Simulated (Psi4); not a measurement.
# C3H2N2 (SMILES N#CCC#N) at M06-2X/cc-pVDZ

Aim: the vertical ionisation energy of C3H2N2 at M06-2X/cc-pVDZ, from 2 runs. 

The results are computed with Psi4 1.11.

**What was measured.**

From NIST CCCBDB, for the gas: dipole moment 3.73 D.

The results are compared with them further down.

## Step 1: The molecule

The species is C3H2N2 (7 atoms), meant as a singlet with charge 0. As SMILES, `N#CCC#N`. The shape is that of a PBE0-D4/def2-TZVP optimisation.

Bond lengths: N1–C2 1.147 Å, C2–C3 1.458 Å, C3–C4 1.458 Å, C4–N5 1.147 Å, C3–H6 1.094 Å, C3–H7 1.094 Å. Angles: N1–C2–C3 178.6°, C2–C3–C4 112.8°, C3–C4–N5 178.6°, C2–C3–H6 109.1°, C2–C3–H7 109.1°, C4–C3–H6 109.1°, C4–C3–H7 109.1°, H6–C3–H7 107.4°.

## Step 2: Energy and gradient at M06-2X/cc-pVDZ

The input, job.py:

```python
import psi4

psi4.set_memory(2200000000)
psi4.set_num_threads(1)
psi4.set_output_file('c3h2n2.out', False)

geom = psi4.geometry("""
N     -0.585650    -2.221530     0.657900
C     -0.391150    -1.105540     0.475580
C     -0.162590     0.319800     0.272420
C      0.648110     0.600020    -0.906290
N      1.284310     0.847250    -1.828590
H      0.334090     0.732850     1.155760
H     -1.127130     0.827150     0.173200
symmetry c1
""")

options = {'basis': 'cc-pVDZ', 'reference': 'rks', 'puream': True, 'e_convergence': 1e-09, 'd_convergence': 1e-08, 'scf_type': 'pk', 'dft_radial_points': 99, 'dft_spherical_points': 590}
psi4.set_options(options)

e, wfn = psi4.gradient("M06-2X", return_wfn=True)
psi4.oeprop(wfn, "WIBERG_LOWDIN_INDICES", "MULLIKEN_CHARGES", "LOWDIN_CHARGES", title="M06-2X")
print('gradient / Eh bohr^-1')
print(e.np.round(6))
print(f'energy = {wfn.energy():.10f} Eh')
```

The run is started by

```console
$ python job.py
```

c3h2n2.out:

```text
[...]
  Running in c1 symmetry.
[...]
  Nuclear repulsion =  125.494772489757111
[...]
  Multiplicity = 1
[...]
  Nalpha       = 17
  Nbeta        = 17
[...]
    Number of basis functions: 80
[...]
   @RKS iter   1:  -224.74011376914700   -7.57907e-01   7.43137e-03 DIIS/ADIIS
[...]
   @RKS iter  12:  -224.91514914094205   -1.70530e-13   9.87494e-10 DIIS
[...]
    Orbital Energies [Eh]
    ---------------------
    Doubly Occupied:
       1A    -14.791985     2A    -14.791981     3A    -10.664595
       4A    -10.619057     5A    -10.619033     6A     -1.053701
       7A     -1.039732     8A     -0.934229     9A     -0.669978
      10A     -0.620167    11A     -0.592990    12A     -0.470176
      13A     -0.464717    14A     -0.438437    15A     -0.432472
      16A     -0.423380    17A     -0.412526
[...]
  @RKS Final Energy:  -224.91514914094205
   => Energetics <=
    Nuclear Repulsion Energy =            125.4947724897571106
    One-Electron Energy =                -550.5249614844241250
    Two-Electron Energy =                 214.8959255773123118
    DFT Exchange-Correlation Energy =     -14.7808857235873425
    Empirical Dispersion Energy =           0.0000000000000000
    VV10 Nonlocal Energy =                  0.0000000000000000
    Total Energy =                       -224.9151491409420487
[...]
 Multipole Moments:
 ------------------------------------------------------------------------------------
     Multipole            Electronic (a.u.)      Nuclear  (a.u.)        Total (a.u.)
 ------------------------------------------------------------------------------------
 L = 1.  Multiply by 2.5417464519 to convert [e a0] to [Debye]
 Dipole X            :          0.5150610           -1.0318886           -0.5168276
 Dipole Y            :         -1.0132370            2.0298453            1.0166083
 Dipole Z            :         -0.8632173            1.7292235            0.8660061
 Magnitude           :                                                    1.4319811
[...]
  -Total Gradient:
     Atom            X                  Y                   Z
    ------   -----------------  -----------------  -----------------
       1        0.003042707114     0.017892272284    -0.002806292908
       2       -0.001996704303    -0.010725130067     0.001936688133
       3        0.001630536901    -0.003213459514    -0.002733414257
       4        0.006120725528     0.002604465970    -0.008853881229
       5       -0.010187848096    -0.003826689745     0.014784406308
       6       -0.001868987948    -0.001181281622    -0.002864414338
       7        0.003239285632    -0.001510312618     0.000570755955
[...]
  Mulliken Charges: (a.u.)
   Center  Symbol    Alpha    Beta     Spin     Total
       1     N     3.53560  3.53560  0.00000 -0.07119
       2     C     3.04339  3.04339  0.00000 -0.08678
       3     C     2.97862  2.97862  0.00000  0.04275
       4     C     3.04340  3.04340  0.00000 -0.08679
       5     N     3.53560  3.53560  0.00000 -0.07119
       6     H     0.43170  0.43170  0.00000  0.13661
       7     H     0.43170  0.43170  0.00000  0.13660
   Total alpha = 17.00000, Total beta = 17.00000, Total charge = -0.00000
  Lowdin Charges: (a.u.)
[...]
```

The script printed:

```text
gradient / Eh bohr^-1
[[ 0.003043  0.017892 -0.002806]
 [-0.001997 -0.010725  0.001937]
 [ 0.001631 -0.003213 -0.002733]
 [ 0.006121  0.002604 -0.008854]
 [-0.010188 -0.003827  0.014784]
 [-0.001869 -0.001181 -0.002864]
 [ 0.003239 -0.00151   0.000571]]
energy = -224.9151491409 Eh
```

Run time: 59 s. Hardware: 1 thread of AMD EPYC 7R43 (Zen 3), shared host; peak memory 1.3 GiB.

## Step 3: The doublet cation at the same level

The input, calc.inp:

```
memory 2200 MB

molecule m {
  1 2
  N     -0.585650    -2.221530     0.657900
  C     -0.391150    -1.105540     0.475580
  C     -0.162590     0.319800     0.272420
  C      0.648110     0.600020    -0.906290
  N      1.284310     0.847250    -1.828590
  H      0.334090     0.732850     1.155760
  H     -1.127130     0.827150     0.173200
  symmetry c1
}

set basis cc-pVDZ
set reference uks
set puream true
set e_convergence 1e-09
set d_convergence 1e-08
set scf_type pk
set dft_radial_points 99
set dft_spherical_points 590
set maxiter 100

e, wfn = gradient('m06-2x', return_wfn=True)
oeprop(wfn, 'MAYER_INDICES', 'LOWDIN_CHARGES', 'MULLIKEN_CHARGES', title='M06-2X')
```

The run is started by

```console
$ psi4 -n 1 calc.inp calc.out
```

calc.out, shortened:

```text
[...]
  Running in c1 symmetry.
[...]
  Nuclear repulsion =  125.494772489757111
[...]
  Multiplicity = 2
[...]
  Nalpha       = 17
  Nbeta        = 16
[...]
    Number of basis functions: 80
[...]
   @UKS iter   1:  -224.33876353315691   -3.56557e-01   5.58195e-03 DIIS/ADIIS
[...]
   @UKS iter  15:  -224.44809038665866   -1.64846e-12   9.31595e-09 DIIS
[...]
   @S^2 Observed:                7.613477900E-01
[...]
  @UKS Final Energy:  -224.44809038665866
   => Energetics <=
    Nuclear Repulsion Energy =            125.4947724897571106
    One-Electron Energy =                -541.4857397174263269
    Two-Electron Energy =                 206.1314337512700661
    DFT Exchange-Correlation Energy =     -14.5885569102595003
    Empirical Dispersion Energy =           0.0000000000000000
    VV10 Nonlocal Energy =                  0.0000000000000000
    Total Energy =                       -224.4480903866586630
[...]
 Multipole Moments:
 ------------------------------------------------------------------------------------
     Multipole            Electronic (a.u.)      Nuclear  (a.u.)        Total (a.u.)
 ------------------------------------------------------------------------------------
 L = 1.  Multiply by 2.5417464519 to convert [e a0] to [Debye]
 Dipole X            :          0.4807324           -1.0318886           -0.5511562
 Dipole Y            :         -0.9456639            2.0298453            1.0841814
 Dipole Z            :         -0.8056900            1.7292235            0.9235335
 Magnitude           :                                                    1.5271334
[...]
  -Total Gradient:
     Atom            X                  Y                   Z
    ------   -----------------  -----------------  -----------------
       1        0.013153724496     0.075005305123    -0.012371658346
       2       -0.013297511398    -0.088377978201     0.011300685593
       3       -0.018673709314     0.036732457577     0.031298925564
       4        0.050187432416     0.015812306024    -0.073114884370
       5       -0.042762271943    -0.016761495614     0.061980568867
       6       -0.003474879353    -0.010600480552    -0.015697428550
       7        0.014853301556    -0.011782732078    -0.003372962986
[...]
  Mulliken Charges: (a.u.)
   Center  Symbol    Alpha    Beta     Spin     Total
       1     N     3.61044  3.27807  0.33237  0.11149
       2     C     2.98550  2.90601  0.07949  0.10849
[...]
```

It took 91 s on 1 thread of AMD EPYC 7R43 (Zen 3), shared host; peak memory 1.3 GiB.

## Step 4: Outcome

At M06-2X/cc-pVDZ:

```
                                          quantity          value
                      singlet C3H2N2: total energy  -224.91515 Eh
                     singlet C3H2N2: dipole moment         3.64 D
                       singlet C3H2N2: HOMO energy      -11.23 eV
                       singlet C3H2N2: LUMO energy        0.92 eV
                     singlet C3H2N2: HOMO–LUMO gap       12.15 eV
          singlet C3H2N2: largest force on an atom     0.944 eV/Å
                      doublet cation: total energy  -224.44809 Eh
doublet cation: HOMO energy (highest over α and β)      -17.40 eV
 doublet cation: LUMO energy (lowest over α and β)      -14.18 eV
                              doublet cation: ⟨S²⟩          0.761
          doublet cation: largest force on an atom     4.632 eV/Å
vertical ionisation energy (to the doublet cation)      12.709 eV
```

Removing an electron at fixed nuclei costs 12.71 eV (293 kcal/mol). The largest force (singlet C3H2N2) is 0.94 eV/Å: the shape isn't a stationary point for this species at this level. The negative HOMO energy of the first species, 11.23 eV, lies 1.48 eV below that difference. Mulliken charges (singlet C3H2N2) run from -0.09 on C4 to +0.14 on H6. At M06-2X/cc-pVDZ: The measured dipole moment is 3.73 D (NIST CCCBDB); the computed value is 0.09 D (2.4 %) too low.
